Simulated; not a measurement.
# CH₄ (triplet): wave-function methods side by side at distance H1–H2 along a hydrogen transfer = 0.745 Å, cc-pVDZ

How much of the correlation energy of CH₄ (triplet) does each wave-function method recover here?

Computed with an electronic-structure code, Gaussian basis. Level: cc-pVDZ, core rule «outside noble gas», up to 1 orbitals frozen.

Plan: UHF; CCSD(T) on ROHF; CCSD(T) on UHF; BCCD(T) on ROHF; CISD; CCSDT(Q) on ROHF; CCSDT(Q) on UHF; CISDTQ; CCSDTQ on ROHF; CCSDTQ on UHF; CASSCF and MRCISD+Q, 4 electrons in 4 orbitals; CASSCF and NEVPT2, 4 electrons in 4 orbitals; CASSCF and MRCISD+Q, 8 electrons in 8 orbitals; CASSCF and NEVPT2, 8 electrons in 8 orbitals; Full CI.

**1. What is computed**

The geometry derives from fragments relaxed apart (PBE0/def2-TZVP) and kept rigid, so it is no stationary point. A hydrogen atom is moved between rigid fragments.

5 atoms, charge 0, spin multiplicity 3.

Atoms are counted from 1 here; the program's logs count them from 0.

Bond lengths: H1–H2 0.745 Å, C3–H4 1.079 Å, C3–H5 1.079 Å. Angles: H4–C3–H5 134.8°.

In the tables R marks a restricted open-shell determinant and U an unrestricted one; 'valence' is the active space of 8 electrons in 8 orbitals; 'pair' is the active space of 4 electrons in 4 orbitals; energies count from the table's Hartree-Fock row.

**2. UHF**

The input, in.yaml:

```yaml
crystal:
  periodic: [false, false, false]
  atoms:
    - {symbol: H, position_ang: [-2.156214, 0.000000, 0.000000]}
    - {symbol: H, position_ang: [-1.411214, 0.000000, 0.000000]}
    - {symbol: C, position_ang: [0.196786, 0.000000, 0.000000]}
    - {symbol: H, position_ang: [0.611254, 0.000000, 0.996161]}
    - {symbol: H, position_ang: [0.611254, 0.000000, -0.996161]}
basis:
  gaussian: {orbitals: cc-pVDZ}
magnetization: {spin_polarized: true, initial_magnetization: 2}
hamiltonian: {xc: hf}
output: {orbitals: {seedname: orbitals}}
```

Run with:

```console
> dft run in.yaml --threads 1 --pin off --events-out ev --progress --plain --max-ram 2746MiB --backend cpu
```

The program printed:

```text
Functional definition: HF
  name "HF"
  cite "Fock, Z. Phys. 61, 126 (1930) doi:10.1007/BF01340294"
  parent pbe
  exchange = exact_x
  correlation = 0
303 factors; integrals over basis functions are off by at most 1.3e-3 eV
mean field evaluation 1: about -1088.3655 eV, gradient 9.7e0 eV
mean field evaluation 2: about -1088.3653 eV, gradient 9.7e0 eV
mean field evaluation 4: about -1089.3148 eV, gradient 1.3e0 eV
mean field evaluation 8: about -1089.3385 eV, gradient 4.1e-2 eV
mean field -1089.33848794 eV, -40.0324510517 hartree, gradient 3.8e-5 eV, S^2 2.027079; 0 other end points of the search recorded, 0 dependent functions left out
reference -1089.33848794 eV, -40.0324510517 hartree; 6, 4 occupied and 28, 30 virtual orbitals, 303 factors
Total energy: -1089.33848794 eV, -40.0324510517 hartree
```

It took 2.1 s on 1 thread of AMD EPYC 7R13, shared host.

From the report: ⟨S²⟩ of the determinant 2.027 (pure triplet: 2.00).

**3. CCSD(T) on ROHF**

in.yaml: that of step 2 with these lines changed.

```diff
@@ -10,4 +10,3 @@
   gaussian: {orbitals: cc-pVDZ}
-magnetization: {spin_polarized: true, initial_magnetization: 2}
-hamiltonian: {xc: hf}
-output: {orbitals: {seedname: orbitals}}
+magnetization: {spin_polarized: false, initial_magnetization: 2}
+correlation: {method: ccsd_t, electrons: outside_noble_gas}
```

Same command.

The program printed, cut to the lines that bear on the results:

```text
Functional definition: HF
  name "HF"
  cite "Fock, Z. Phys. 61, 126 (1930) doi:10.1007/BF01340294"
  parent pbe
[...]
303 factors; integrals over basis functions are off by at most 1.3e-3 eV
[...]
mean field -1089.11979628 eV, -40.0244142813 hartree, gradient 1.2e-6 eV, S^2 2.000000; 0 other end points of the search recorded, 0 dependent functions left out
1 core orbitals not correlated: weight in the atoms' cores, before any rotation towards them, 1.000 or more for the frozen orbitals, at most 0.000 for the correlated occupied ones
reference -1089.11979628 eV, -40.0244142813 hartree; 5, 3 occupied and 28, 30 virtual orbitals, 303 factors
second order -3.51965807 eV of doubles, -0.10936343 eV of singles
cycle   1  -4.20648528 eV  change   -5.7e-1 eV  update   5.0e-2
[...]
cycle  10  -4.41977154 eV  change   -1.6e-6 eV  update   3.4e-6
perturbative correction -0.06798325 eV, -0.0024983382 hartree
Total energy: -1093.60755106 eV, -40.1893362277 hartree
```

Run time: 0.58 s. Hardware: 1 thread of AMD EPYC 7R13, shared host.

From the report: correlation -4.4878 eV; T1 0.025; largest double amplitude 0.04.

**4. CCSD(T) on UHF**

in.yaml: that of step 3 with these lines changed.

```diff
@@ -10,3 +10,3 @@
   gaussian: {orbitals: cc-pVDZ}
-magnetization: {spin_polarized: false, initial_magnetization: 2}
+magnetization: {spin_polarized: true, initial_magnetization: 2}
 correlation: {method: ccsd_t, electrons: outside_noble_gas}
```

The command is unchanged.

The program printed, cut to the lines that bear on the results:

```text
Functional definition: HF
  name "HF"
  cite "Fock, Z. Phys. 61, 126 (1930) doi:10.1007/BF01340294"
  parent pbe
[...]
303 factors; integrals over basis functions are off by at most 1.3e-3 eV
[...]
mean field -1089.33848794 eV, -40.0324510517 hartree, gradient 2.1e-6 eV, S^2 2.027079; 1 other end points of the search recorded, 0 dependent functions left out
1 core orbitals not correlated: weight in the atoms' cores, before any rotation towards them, 1.000 or more for the frozen orbitals, at most 0.000 for the correlated occupied ones
reference -1089.33848794 eV, -40.0324510517 hartree; 5, 3 occupied and 28, 30 virtual orbitals, 303 factors
second order -3.43100575 eV of doubles, -0.00000000 eV of singles
cycle   1  -3.98976089 eV  change   -5.6e-1 eV  update   4.7e-2
[...]
cycle  10  -4.20391825 eV  change   -1.2e-6 eV  update   3.7e-6
perturbative correction -0.06570833 eV, -0.0024147367 hartree
Total energy: -1093.60811453 eV, -40.1893569346 hartree
```

Run time: 0.92 s. Hardware: 1 thread of AMD EPYC 7R13, shared host.

From the report: ⟨S²⟩ of the determinant 2.027 (pure triplet: 2.00); correlation -4.2696 eV; T1 0.012; largest double amplitude 0.04.

**5. BCCD(T) on ROHF**

in.yaml: that of step 4 with these lines changed.

```diff
@@ -10,3 +10,3 @@
   gaussian: {orbitals: cc-pVDZ}
-magnetization: {spin_polarized: true, initial_magnetization: 2}
-correlation: {method: ccsd_t, electrons: outside_noble_gas}
+magnetization: {spin_polarized: false, initial_magnetization: 2}
+correlation: {method: bccd_t, electrons: outside_noble_gas}
```

Launched as before.

The program printed, cut to the lines that bear on the results:

```text
Functional definition: HF
  name "HF"
  cite "Fock, Z. Phys. 61, 126 (1930) doi:10.1007/BF01340294"
  parent pbe
[...]
303 factors; integrals over basis functions are off by at most 1.3e-3 eV
[...]
mean field -1089.11979628 eV, -40.0244142813 hartree, gradient 1.2e-6 eV, S^2 2.000000; 0 other end points of the search recorded, 0 dependent functions left out
1 core orbitals not correlated: weight in the atoms' cores, before any rotation towards them, 1.000 or more for the frozen orbitals, at most 0.000 for the correlated occupied ones
reference -1089.11979628 eV, -40.0244142813 hartree; 5, 3 occupied and 28, 30 virtual orbitals, 303 factors
second order -3.51965807 eV of doubles, -0.10936343 eV of singles
cycle   1  -4.23122350 eV  change   -6.0e-1 eV  update   5.1e-2
[...]
cycle  10  -4.41884839 eV  change   -3.4e-7 eV  update   4.4e-6
perturbative correction -0.06882268 eV, -0.0025291868 hartree
Total energy: -1093.60746735 eV, -40.1893331512 hartree
```

Run time: 0.7 s. Hardware: 1 thread of AMD EPYC 7R13, shared host.

From the report: correlation -4.4877 eV; largest double amplitude 0.04.

**6. CISD**

in.yaml: that of step 5 with these lines changed.

```diff
@@ -11,2 +11,2 @@
 magnetization: {spin_polarized: false, initial_magnetization: 2}
-correlation: {method: bccd_t, electrons: outside_noble_gas}
+correlation: {active_space: {ras: {orbitals: [3, 2, 28], electrons: 8, max_holes: 2, max_particles: 2}, fixed_orbitals: true}}
```

The command is unchanged.

The program printed:

```text
Functional definition: HF
  name "HF"
  cite "Fock, Z. Phys. 61, 126 (1930) doi:10.1007/BF01340294"
  parent pbe
  exchange = exact_x
  correlation = 0
303 factors; integrals over basis functions are off by at most 1.3e-3 eV
mean field evaluation 1: about -1088.2513 eV, gradient 1.1e1 eV
mean field evaluation 2: about -1088.2510 eV, gradient 1.1e1 eV
mean field evaluation 4: about -1089.1054 eV, gradient 1.2e0 eV
mean field evaluation 8: about -1089.1198 eV, gradient 3.6e-5 eV
mean field -1089.11979628 eV, -40.0244142813 hartree, gradient 1.2e-6 eV, S^2 2.000000; 0 other end points of the search recorded, 0 dependent functions left out
reference -1089.11979628 eV, -40.0244142813 hartree; 6, 4 occupied and 28, 30 virtual orbitals, 303 factors
state -1093.35778353 eV, -40.1801574402 hartree
Total energy: -1093.35778353 eV, -40.1801574402 hartree
```

It took 0.73 s on 1 thread of AMD EPYC 7R13, shared host.

From the report: 17,230 determinants.

**7. CCSDT(Q) on ROHF**

in.yaml: that of step 6 with these lines changed.

```diff
@@ -11,2 +11,2 @@
 magnetization: {spin_polarized: false, initial_magnetization: 2}
-correlation: {active_space: {ras: {orbitals: [3, 2, 28], electrons: 8, max_holes: 2, max_particles: 2}, fixed_orbitals: true}}
+correlation: {method: ccsdt_q, electrons: outside_noble_gas}
```

Same command.

The program printed, cut to the lines that bear on the results:

```text
Functional definition: HF
  name "HF"
  cite "Fock, Z. Phys. 61, 126 (1930) doi:10.1007/BF01340294"
  parent pbe
[...]
585 factors; integrals over basis functions are off by at most 2.5e-7 eV
[...]
mean field -1089.11980292 eV, -40.0244145255 hartree, gradient 1.2e-6 eV, S^2 2.000000; 0 other end points of the search recorded, 0 dependent functions left out
1 core orbitals not correlated: weight in the atoms' cores, before any rotation towards them, 1.000 or more for the frozen orbitals, at most 0.000 for the correlated occupied ones
reference -1089.11980292 eV, -40.0244145255 hartree; 5, 3 occupied and 28, 30 virtual orbitals, 585 factors
second order -3.51966567 eV of doubles, -0.10936310 eV of singles
cycle   1  -4.20646619 eV  change   -5.7e-1 eV  update   5.3e-2
[...]
cycle  14  -4.50098555 eV  change    7.0e-7 eV  update   2.0e-7
perturbative correction -0.00263039 eV, -0.0000966649 hartree
Total energy: -1093.62341886 eV, -40.1899193585 hartree
```

It took 5 s on 1 thread of AMD EPYC 7R13, shared host.

From the report: correlation -4.5036 eV; T1 0.025; largest double amplitude 0.04.

**8. CCSDT(Q) on UHF**

in.yaml: that of step 7 with these lines changed.

```diff
@@ -10,3 +10,3 @@
   gaussian: {orbitals: cc-pVDZ}
-magnetization: {spin_polarized: false, initial_magnetization: 2}
+magnetization: {spin_polarized: true, initial_magnetization: 2}
 correlation: {method: ccsdt_q, electrons: outside_noble_gas}
```

The command is unchanged.

The program printed, cut to the lines that bear on the results:

```text
Functional definition: HF
  name "HF"
  cite "Fock, Z. Phys. 61, 126 (1930) doi:10.1007/BF01340294"
  parent pbe
[...]
585 factors; integrals over basis functions are off by at most 2.5e-7 eV
[...]
mean field -1089.33849355 eV, -40.0324512579 hartree, gradient 2.1e-6 eV, S^2 2.027079; 1 other end points of the search recorded, 0 dependent functions left out
1 core orbitals not correlated: weight in the atoms' cores, before any rotation towards them, 1.000 or more for the frozen orbitals, at most 0.000 for the correlated occupied ones
reference -1089.33849355 eV, -40.0324512579 hartree; 5, 3 occupied and 28, 30 virtual orbitals, 585 factors
second order -3.43101287 eV of doubles, -0.00000000 eV of singles
cycle   1  -3.98974279 eV  change   -5.6e-1 eV  update   5.1e-2
[...]
cycle  14  -4.28316645 eV  change    7.2e-7 eV  update   2.4e-7
perturbative correction -0.00261531 eV, -0.0000961109 hartree
Total energy: -1093.62427531 eV, -40.1899508326 hartree
```

It took 4.5 s on 1 thread of AMD EPYC 7R13, shared host.

From the report: ⟨S²⟩ of the determinant 2.027 (pure triplet: 2.00); correlation -4.2858 eV; T1 0.012; largest double amplitude 0.04.

**9. CISDTQ**

in.yaml: that of step 8 with these lines changed.

```diff
@@ -10,3 +10,3 @@
   gaussian: {orbitals: cc-pVDZ}
-magnetization: {spin_polarized: true, initial_magnetization: 2}
-correlation: {method: ccsdt_q, electrons: outside_noble_gas}
+magnetization: {spin_polarized: false, initial_magnetization: 2}
+correlation: {active_space: {ras: {orbitals: [3, 2, 28], electrons: 8, max_holes: 4, max_particles: 4}, fixed_orbitals: true}}
```

Run with:

```console
> dft run in.yaml --threads 5 --pin off --events-out ev --progress --plain --max-ram 90624MiB --backend cuda --devices 0, --max-vram 75GiB
```

The program printed:

```text
Functional definition: HF
  name "HF"
  cite "Fock, Z. Phys. 61, 126 (1930) doi:10.1007/BF01340294"
  parent pbe
  exchange = exact_x
  correlation = 0
303 factors; integrals over basis functions are off by at most 1.3e-3 eV
mean field evaluation 1: about -1088.2513 eV, gradient 1.1e1 eV
mean field evaluation 2: about -1088.2510 eV, gradient 1.1e1 eV
mean field evaluation 4: about -1089.1055 eV, gradient 1.2e0 eV
mean field evaluation 8: about -1089.1198 eV, gradient 3.6e-5 eV
mean field -1089.11979628 eV, -40.0244142813 hartree, gradient 1.2e-6 eV, S^2 2.000000; 0 other end points of the search recorded, 0 dependent functions left out
reference -1089.11979628 eV, -40.0244142813 hartree; 6, 4 occupied and 28, 30 virtual orbitals, 303 factors
state -1093.61806412 eV, -40.1897225754 hartree
Total energy: -1093.61806412 eV, -40.1897225754 hartree
```

Wall time 2 s (1 × H100 with 5 threads of AMD EPYC 7R13, shared host); peak host memory 0.91 GiB.

From the report: 5,773,304 determinants.

**10. CCSDTQ on ROHF**

in.yaml: that of step 9 with these lines changed.

```diff
@@ -11,2 +11,2 @@
 magnetization: {spin_polarized: false, initial_magnetization: 2}
-correlation: {active_space: {ras: {orbitals: [3, 2, 28], electrons: 8, max_holes: 4, max_particles: 4}, fixed_orbitals: true}}
+correlation: {method: ccsdtq, electrons: outside_noble_gas}
```

Launched as before.

The program printed, cut to the lines that bear on the results:

```text
Functional definition: HF
  name "HF"
  cite "Fock, Z. Phys. 61, 126 (1930) doi:10.1007/BF01340294"
  parent pbe
[...]
585 factors; integrals over basis functions are off by at most 2.5e-7 eV
[...]
mean field -1089.11980292 eV, -40.0244145255 hartree, gradient 1.2e-6 eV, S^2 2.000000; 0 other end points of the search recorded, 0 dependent functions left out
1 core orbitals not correlated: weight in the atoms' cores, before any rotation towards them, 1.000 or more for the frozen orbitals, at most 0.000 for the correlated occupied ones
reference -1089.11980292 eV, -40.0244145255 hartree; 5, 3 occupied and 28, 30 virtual orbitals, 585 factors
second order -3.51966567 eV of doubles, -0.10936310 eV of singles
cycle   1  -4.20646745 eV  change   -5.7e-1 eV  update   5.3e-2
[...]
cycle  14  -4.50390324 eV  change    3.8e-7 eV  update   3.9e-7
Total energy: -1093.62370616 eV, -40.1899299167 hartree
```

It took 7 s on 1 × H100 with 5 threads of AMD EPYC 7R13, shared host; peak host memory 0.86 GiB.

From the report: correlation -4.5039 eV; T1 0.025; largest double amplitude 0.04.

**11. CCSDTQ on UHF**

in.yaml: that of step 10 with these lines changed.

```diff
@@ -10,3 +10,3 @@
   gaussian: {orbitals: cc-pVDZ}
-magnetization: {spin_polarized: false, initial_magnetization: 2}
+magnetization: {spin_polarized: true, initial_magnetization: 2}
 correlation: {method: ccsdtq, electrons: outside_noble_gas}
```

Launched as before.

The program printed, cut to the lines that bear on the results:

```text
Functional definition: HF
  name "HF"
  cite "Fock, Z. Phys. 61, 126 (1930) doi:10.1007/BF01340294"
  parent pbe
[...]
585 factors; integrals over basis functions are off by at most 2.5e-7 eV
[...]
mean field -1089.33849355 eV, -40.0324512579 hartree, gradient 2.1e-6 eV, S^2 2.027079; 1 other end points of the search recorded, 0 dependent functions left out
1 core orbitals not correlated: weight in the atoms' cores, before any rotation towards them, 1.000 or more for the frozen orbitals, at most 0.000 for the correlated occupied ones
reference -1089.33849355 eV, -40.0324512579 hartree; 5, 3 occupied and 28, 30 virtual orbitals, 585 factors
second order -3.43101287 eV of doubles, -0.00000000 eV of singles
cycle   1  -3.98974398 eV  change   -5.6e-1 eV  update   5.1e-2
[...]
cycle  15  -4.28604660 eV  change    4.8e-7 eV  update   1.9e-7
Total energy: -1093.62454015 eV, -40.1899605654 hartree
```

Run time: 7.5 s. Hardware: 1 × H100 with 5 threads of AMD EPYC 7R13, shared host; peak host memory 0.85 GiB.

From the report: ⟨S²⟩ of the determinant 2.027 (pure triplet: 2.00); correlation -4.2860 eV; T1 0.012; largest double amplitude 0.04.

**12. CASSCF and MRCISD+Q, 4 electrons in 4 orbitals**

in.yaml: that of step 11 with these lines changed.

```diff
@@ -10,3 +10,3 @@
   gaussian: {orbitals: cc-pVDZ}
-magnetization: {spin_polarized: true, initial_magnetization: 2}
-correlation: {method: ccsdtq, electrons: outside_noble_gas}
+magnetization: {spin_polarized: false, initial_magnetization: 2}
+correlation: {method: fic_mrcisd_q, electrons: outside_noble_gas, active_space: {window: {electrons: 4, orbitals: 4}}}
```

Run with:

```console
> dft run in.yaml --threads 1 --pin off --events-out ev --progress --plain --max-ram 2746MiB --backend cpu
```

The program printed, cut to the lines that bear on the results:

```text
Functional definition: HF
  name "HF"
  cite "Fock, Z. Phys. 61, 126 (1930) doi:10.1007/BF01340294"
  parent pbe
[...]
303 factors; integrals over basis functions are off by at most 1.3e-3 eV
[...]
mean field -1089.11979628 eV, -40.0244142813 hartree, gradient 1.2e-6 eV, S^2 2.000000; 0 other end points of the search recorded, 0 dependent functions left out
reference -1089.11979628 eV, -40.0244142813 hartree; 6, 4 occupied and 28, 30 virtual orbitals, 303 factors
state -1089.64576437 eV, -40.0437432523 hartree
contracted CI cycle   1: correlation 0.00000000 eV, 0.0000000000 hartree, residual 1.68e1 eV
contracted CI cycle   2: correlation -3.65423192 eV, -0.1342905463 hartree, residual 2.51e0 eV
contracted CI cycle   3: correlation -3.74636613 eV, -0.1376764160 hartree, residual 5.83e-1 eV
contracted CI cycle   4: correlation -3.75180513 eV, -0.1378762953 hartree, residual 1.43e-1 eV
contracted CI cycle   5: correlation -3.75216054 eV, -0.1378893567 hartree, residual 4.75e-2 eV
contracted CI cycle   6: correlation -3.75219977 eV, -0.1378907983 hartree, residual 1.77e-2 eV
contracted CI cycle   7: correlation -3.75220531 eV, -0.1378910018 hartree, residual 5.51e-3 eV
contracted CI cycle   8: correlation -3.75220579 eV, -0.1378910196 hartree, residual 1.79e-3 eV
contracted CI cycle   9: correlation -3.75220584 eV, -0.1378910211 hartree, residual 5.60e-4 eV
state -1089.64576437 eV, -40.0437432523 hartree; corrected -1093.61841128 eV, -40.1897353332 hartree
Total energy: -1093.61841128 eV, -40.1897353332 hartree
```

It took 0.49 s on 1 thread of AMD EPYC 7R13, shared host.

From the report: 18 determinants; active occupations 1.98, 1.00, 1.00, 0.02.

**13. CASSCF and NEVPT2, 4 electrons in 4 orbitals**

in.yaml: that of step 12 with these lines changed.

```diff
@@ -11,2 +11,2 @@
 magnetization: {spin_polarized: false, initial_magnetization: 2}
-correlation: {method: fic_mrcisd_q, electrons: outside_noble_gas, active_space: {window: {electrons: 4, orbitals: 4}}}
+correlation: {method: sc_nevpt2, electrons: outside_noble_gas, active_space: {window: {electrons: 4, orbitals: 4}}}
```

Launched as before.

The program printed:

```text
Functional definition: HF
  name "HF"
  cite "Fock, Z. Phys. 61, 126 (1930) doi:10.1007/BF01340294"
  parent pbe
  exchange = exact_x
  correlation = 0
303 factors; integrals over basis functions are off by at most 1.3e-3 eV
mean field evaluation 1: about -1088.2513 eV, gradient 1.1e1 eV
mean field evaluation 2: about -1088.2510 eV, gradient 1.1e1 eV
mean field evaluation 4: about -1089.1054 eV, gradient 1.2e0 eV
mean field evaluation 8: about -1089.1198 eV, gradient 3.6e-5 eV
mean field -1089.11979628 eV, -40.0244142813 hartree, gradient 1.2e-6 eV, S^2 2.000000; 0 other end points of the search recorded, 0 dependent functions left out
reference -1089.11979628 eV, -40.0244142813 hartree; 6, 4 occupied and 28, 30 virtual orbitals, 303 factors
state -1089.64576437 eV, -40.0437432523 hartree
state -1089.64576437 eV, -40.0437432523 hartree; corrected -1092.80071404 eV, -40.1596855139 hartree
Total energy: -1092.80071404 eV, -40.1596855139 hartree
```

Wall time 0.21 s (1 thread of AMD EPYC 7R13, shared host).

From the report: 18 determinants; active occupations 1.98, 1.00, 1.00, 0.02.

**14. CASSCF and MRCISD+Q, 8 electrons in 8 orbitals**

in.yaml: that of step 13 with these lines changed.

```diff
@@ -11,2 +11,2 @@
 magnetization: {spin_polarized: false, initial_magnetization: 2}
-correlation: {method: sc_nevpt2, electrons: outside_noble_gas, active_space: {window: {electrons: 4, orbitals: 4}}}
+correlation: {method: fic_mrcisd_q, electrons: outside_noble_gas, active_space: {window: {electrons: 8, orbitals: 8}, shells: [{species: C, l: s, shell: 2}, {species: C, l: p, shell: 2}, {species: H, l: s, shell: 1}]}}
```

The command is unchanged.

The program printed, cut to the lines that bear on the results:

```text
Functional definition: HF
  name "HF"
  cite "Fock, Z. Phys. 61, 126 (1930) doi:10.1007/BF01340294"
  parent pbe
[...]
585 factors; integrals over basis functions are off by at most 2.5e-7 eV
[...]
mean field -1089.11980292 eV, -40.0244145255 hartree, gradient 1.2e-6 eV, S^2 2.000000; 0 other end points of the search recorded, 0 dependent functions left out
reference -1089.11980292 eV, -40.0244145255 hartree; 6, 4 occupied and 28, 30 virtual orbitals, 585 factors
state -1090.75883250 eV, -40.0846477517 hartree
contracted CI cycle   1: correlation 0.00000000 eV, 0.0000000000 hartree, residual 1.45e1 eV
contracted CI cycle   2: correlation -2.63949247 eV, -0.0969995593 hartree, residual 2.84e0 eV
contracted CI cycle   3: correlation -2.73686302 eV, -0.1005778610 hartree, residual 5.33e-1 eV
contracted CI cycle   4: correlation -2.74069415 eV, -0.1007186524 hartree, residual 1.25e-1 eV
contracted CI cycle   5: correlation -2.74089612 eV, -0.1007260745 hartree, residual 2.96e-2 eV
contracted CI cycle   6: correlation -2.74090673 eV, -0.1007264646 hartree, residual 6.40e-3 eV
contracted CI cycle   7: correlation -2.74090720 eV, -0.1007264818 hartree, residual 1.23e-3 eV
state -1090.75883250 eV, -40.0846477517 hartree; corrected -1093.61013196 eV, -40.1894310738 hartree
Total energy: -1093.61013196 eV, -40.1894310738 hartree
Checks for a lower state left out: starts, orbital_swaps
```

Wall time 2.5 s (1 thread of AMD EPYC 7R13, shared host); peak memory 0.26 GiB.

From the report: 1,250 determinants; active occupations 1.98, 1.98, 1.98, 1.00, 1.00, 0.03, 0.02, 0.02.

(Part 1 of 2 ends here.)
